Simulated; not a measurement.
In the unnamed program at the r²SCAN level (PAW), LaSe in the rock salt structure (Fm-3m) relaxes to a = 6.106 Å. La has 6 nearest neighbours from 3.05 Å (octahedral); Se has 6 nearest neighbours from 3.05 Å (octahedral). Against the elements it lies at -2.26 eV/atom, with no fitted shifts.

Electronic character: metallic (no gap).

Measured, for comparison: ΔH_f (eV/atom) -2.10 [room temperature; 298 K; as given in Amanda Wang, Ryan Kingsbury, Matthew McDermott et al., Scientific Reports (2021), doi:10.1038/s41598-021-94550-5] against -2.26. The calculation is for a static lattice.

The workflow started from a Materials Project entry (that database holds measured and hypothetical structures alike); the Crystallography Open Database files this formula in space group No. 225, but the cells were not matched. Its standing as an ambient phase is unchecked. Symmetry was held in the r²SCAN relaxation; its stability against distortions is not shown here. With an odd number of electrons in the cell and no spin polarisation, the count alone makes it a metal. The references are the lowest solids computed at this level, not always the standard phases. Scalar-relativistic: spin–orbit coupling is off unless named, which matters more the heavier the elements.

Potentials: the later of the program's two PAW sets.
